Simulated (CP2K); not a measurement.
**HCN (hydrogen cyanide): BLYP-D3(BJ)/DZVP-MOLOPT-SR-GTH (core potential)**

Aim: the vertical singlet–triplet gap of HCN (hydrogen cyanide) at BLYP-D3(BJ)/DZVP-MOLOPT-SR-GTH (core potential), from 2 runs. 

Program for the calculation: CP2K 2026.2.

4 further runs of the same task are left out: 3 that didn't finish, 1 set aside as unsound or not needed.

**Experimental background.**

NIST CCCBDB quotes, for the gas: dipole moment 2.98 D.

The results are compared with them further down.

**1. The structure to begin with**

HCN: 3 atoms, total charge 0, spin state singlet. SMILES: `C#N`. The coordinates come from a PBE0-D4/def2-TZVP relaxation.

Bond lengths: C1–N2 1.146 Å, C1–H3 1.069 Å. Angles: N2–C1–H3 180.0°.

**2. A single-point energy at BLYP-D3(BJ)/DZVP-MOLOPT-SR-GTH (core potential)**

File molecule.xyz:

```xyz
3

C     -0.005600    -0.024400    -0.005600
N      0.252000     1.061000     0.255200
H     -0.246400    -1.036600    -0.249500
```

File run.inp:

```
&GLOBAL
    PROJECT_NAME run
    RUN_TYPE ENERGY
    PRINT_LEVEL MEDIUM
&END GLOBAL
&FORCE_EVAL
    METHOD Quickstep
    &DFT
        BASIS_SET_FILE_NAME BASIS_MOLOPT
        POTENTIAL_FILE_NAME GTH_POTENTIALS
        &QS
            METHOD GPW
            EPS_DEFAULT 1.0E-10
        &END QS
        &MGRID
            CUTOFF 400
            REL_CUTOFF 50
            NGRIDS 4
        &END MGRID
        &POISSON
            PERIODIC NONE
            POISSON_SOLVER MULTIPOLE
        &END POISSON
        &SCF
            SCF_GUESS ATOMIC
            EPS_SCF 1.0E-06
            MAX_SCF 30
            &OT
                MINIMIZER DIIS
                PRECONDITIONER FULL_ALL
            &END OT
            &OUTER_SCF
                EPS_SCF 1.0E-06
                MAX_SCF 5
            &END OUTER_SCF
        &END SCF
        &XC
            &XC_FUNCTIONAL BLYP
            &END XC_FUNCTIONAL
            &VDW_POTENTIAL
                POTENTIAL_TYPE PAIR_POTENTIAL
                &PAIR_POTENTIAL
                    TYPE DFTD3(BJ)
                    PARAMETER_FILE_NAME dftd3.dat
                    REFERENCE_FUNCTIONAL BLYP
                    R_CUTOFF 15
                &END PAIR_POTENTIAL
            &END VDW_POTENTIAL
        &END XC
        &PRINT
            &MOMENTS
                PERIODIC F
                REFERENCE COM
                MAX_MOMENT 1
            &END MOMENTS
            &MO_CUBES
                NLUMO 5
                NHOMO -1
                WRITE_CUBE F
            &END MO_CUBES
            &HIRSHFELD OFF
            &END HIRSHFELD
        &END PRINT
    &END DFT
    &SUBSYS
        &CELL
            ABC 7.5 9.1 7.5
            PERIODIC NONE
        &END CELL
        &TOPOLOGY
            COORD_FILE_NAME molecule.xyz
            COORD_FILE_FORMAT XYZ
            &CENTER_COORDINATES
            &END CENTER_COORDINATES
        &END TOPOLOGY
        &KIND C
            BASIS_SET DZVP-MOLOPT-SR-GTH-q4
            POTENTIAL GTH-BLYP-q4
        &END KIND
        &KIND N
            BASIS_SET DZVP-MOLOPT-SR-GTH-q5
            POTENTIAL GTH-BLYP-q5
        &END KIND
        &KIND H
            BASIS_SET DZVP-MOLOPT-SR-GTH-q1
            POTENTIAL GTH-BLYP-q1
        &END KIND
    &END SUBSYS
&END FORCE_EVAL
```

Run with:

```sh
$ OMP_NUM_THREADS=1 cp2k.psmp -i run.inp -o run.out
```

The program printed:

```text
CP2K| version string:                                       CP2K version 2026.2
[...]
 GLOBAL| Method name                                                        CP2K
[...]
 GLOBAL| Run type                                                         ENERGY
[...]
 DFT| Spin restricted Kohn-Sham (RKS) calculation                            RKS
 DFT| Multiplicity                                                             1
[...]
 DFT| Charge                                                                   0
[...]
 FUNCTIONAL| BECKE88:
 FUNCTIONAL| LYP:
[...]
 QS| Method:                                                                 GPW
[...]
 QS| Density cutoff [a.u.]:                                                200.0
[...]
 QS| Relative density cutoff [a.u.]:                                        25.0
[...]
                             - Atoms:                                          3
[...]
                             - Spherical basis functions:                     31
[...]
 Number of electrons:                                                         10
[...]
     1 OT DIIS     0.15E+00    0.4     0.27051479       -15.1134288635 -1.51E+01
[...]
    20 OT DIIS     0.15E+00    0.4     0.00000066       -16.1518470764 -1.74E-11
  *** SCF run converged in    20 steps ***
[...]
  Overlap energy of the core charge distribution:               0.00000889632082
  Self energy of the core charge distribution:                -39.69286740316888
  Core Hamiltonian energy:                                     11.76914368446050
  Hartree energy:                                              16.24892820420753
  Exchange-correlation energy:                                 -4.47525679828321
  Dispersion energy:                                           -0.00180365993989
  Total energy:                                               -16.15184707640314
[...]
                     Mulliken Population Analysis
 #  Atom  Element  Kind  Atomic population                           Net charge
       1     C        1          3.695623                              0.304377
       2     N        2          5.345681                             -0.345681
       3     H        3          0.958696                              0.041304
 # Total charge                             10.000000                 -0.000000
[...]
  Dipole moment [Debye]
    X= -0.6719986E+00 Y= -0.2809806E+01 Z= -0.6804127E+00  Total=      2.9680893
[...]
 HOMO - LUMO gap [eV] :    8.211759
 ENERGY| Total FORCE_EVAL ( QS ) energy [hartree]            -16.151847076403136
[...]
```

Wall time 9.6 s (1 thread of Arm Neoverse V2, shared host); peak memory 0.53 GiB.

**3. The triplet, same level**

File gas.inp:

```
&GLOBAL
 PROJECT gas
 RUN_TYPE ENERGY
 PRINT_LEVEL MEDIUM
&END GLOBAL
&FORCE_EVAL
 METHOD Quickstep
 &DFT
  BASIS_SET_FILE_NAME BASIS_MOLOPT
  POTENTIAL_FILE_NAME GTH_POTENTIALS
  MULTIPLICITY 3
  UKS T
  &QS
   METHOD GPW
   EPS_DEFAULT 1.0E-10
  &END QS
  &MGRID
   CUTOFF 400
   REL_CUTOFF 50
   NGRIDS 4
  &END MGRID
  # isolated system
  &POISSON
   PERIODIC NONE
   POISSON_SOLVER MULTIPOLE
  &END POISSON
  # SCF settings
  &SCF
   SCF_GUESS ATOMIC
   EPS_SCF 1.0E-06
   MAX_SCF 40
   &OT
    MINIMIZER CG
    PRECONDITIONER FULL_SINGLE_INVERSE
    LINESEARCH 3PNT
   &END OT
   &OUTER_SCF
    EPS_SCF 1.0E-06
    MAX_SCF 10
   &END OUTER_SCF
  &END SCF
  # exchange and correlation
  &XC
   &XC_FUNCTIONAL BLYP
   &END XC_FUNCTIONAL
   &VDW_POTENTIAL
    POTENTIAL_TYPE PAIR_POTENTIAL
    &PAIR_POTENTIAL
     TYPE DFTD3(BJ)
     PARAMETER_FILE_NAME dftd3.dat
     REFERENCE_FUNCTIONAL BLYP
     R_CUTOFF 15
    &END PAIR_POTENTIAL
   &END VDW_POTENTIAL
  &END XC
  &PRINT
   &MOMENTS
    PERIODIC F
    REFERENCE COM
    MAX_MOMENT 1
   &END MOMENTS
   &MO_CUBES
    NLUMO 3
    NHOMO -1
    WRITE_CUBE F
   &END MO_CUBES
   &HIRSHFELD OFF
   &END HIRSHFELD
  &END PRINT
 &END DFT
 &SUBSYS
  # box in angstrom
  &CELL
   ABC 7.5 9.1 7.5
   PERIODIC NONE
  &END CELL
  &COORD
   C      3.741600     4.513400     3.741550
   N      3.999200     5.598800     4.002350
   H      3.500800     3.501200     3.497650
  &END COORD
  &KIND C
   BASIS_SET DZVP-MOLOPT-SR-GTH-q4
   POTENTIAL GTH-BLYP-q4
  &END KIND
  &KIND N
   BASIS_SET DZVP-MOLOPT-SR-GTH-q5
   POTENTIAL GTH-BLYP-q5
  &END KIND
  &KIND H
   BASIS_SET DZVP-MOLOPT-SR-GTH-q1
   POTENTIAL GTH-BLYP-q1
  &END KIND
 &END SUBSYS
&END FORCE_EVAL
```

Run with:

```sh
$ OMP_NUM_THREADS=1 cp2k.psmp gas.inp > gas.out
```

The program printed:

```text
CP2K| version string:                                       CP2K version 2026.2
[...]
 GLOBAL| Method name                                                        CP2K
[...]
 GLOBAL| Run type                                                         ENERGY
[...]
 DFT| Spin unrestricted (spin-polarized) Kohn-Sham calculation               UKS
 DFT| Multiplicity                                                             3
[...]
 DFT| Charge                                                                   0
[...]
 FUNCTIONAL| BECKE88:
 FUNCTIONAL| LYP:
[...]
 QS| Method:                                                                 GPW
[...]
 QS| Density cutoff [a.u.]:                                                200.0
[...]
 QS| Relative density cutoff [a.u.]:                                        25.0
[...]
                             - Atoms:                                          3
[...]
                             - Spherical basis functions:                     31
[...]
 Number of electrons:                                                          6
[...]
     1 OT CG       0.64E-01    0.8     0.14500407       -15.1267804125 -1.51E+01
[...]
     7 OT CG       0.17E+00    0.8     0.00000095       -15.9076691511 -3.96E-11
  *** SCF run converged in     7 steps ***
[...]
  Overlap energy of the core charge distribution:               0.00000889632082
  Self energy of the core charge distribution:                -39.69286740316888
  Core Hamiltonian energy:                                     12.21461736380742
  Hartree energy:                                              16.12092768243490
  Exchange-correlation energy:                                 -4.54855203057451
  Dispersion energy:                                           -0.00180365993989
  Total energy:                                               -15.90766915112015
[...]
                     Mulliken Population Analysis
 #  Atom  Element  Kind  Atomic population (alpha,beta) Net charge  Spin moment
       1     C        1         2.408953     1.339149     0.251899     1.069804
       2     N        2         3.100917     2.188167    -0.289083     0.912750
       3     H        3         0.490131     0.472685     0.037185     0.017446
 # Total charge and spin        6.000000     4.000000    -0.000000     2.000000
[...]
  Dipole moment [Debye]
    X= -0.5244749E+00 Y= -0.2180834E+01 Z= -0.5314216E+00  Total=      2.3051072
[...]
 HOMO - LUMO gap [eV] :    1.405732
 ENERGY| Total FORCE_EVAL ( QS ) energy [hartree]            -15.907669151120148
[...]
```

It took 2.5 min on 1 thread of Arm Neoverse V2, shared host; peak memory 0.66 GiB.

**4. Summary of results**

Level: BLYP-D3(BJ)/DZVP-MOLOPT-SR-GTH (core potential).

```
                                        quantity         value
                           singlet: total energy  -16.15185 Eh
                          singlet: dipole moment        2.97 D
                            singlet: HOMO energy      -8.69 eV
                            singlet: LUMO energy      -0.48 eV
                          singlet: HOMO–LUMO gap       8.21 eV
                      singlet: dispersion energy  -4.74 kJ/mol
                           triplet: total energy  -15.90767 Eh
                          triplet: dipole moment        2.31 D
     triplet: HOMO energy (highest over α and β)      -2.15 eV
                      triplet: dispersion energy  -4.74 kJ/mol
                                   triplet: ⟨S²⟩         2.005
vertical energy of the triplet above the singlet      6.644 eV
```

**Reading.** At this shape the triplet lies 6.64 eV (153 kcal/mol) above the singlet. At BLYP-D3(BJ)/DZVP-MOLOPT-SR-GTH: Experiment gives 2.98 D for the dipole moment (NIST CCCBDB), so the computed value is 0.01 D (0.4 %) too low.
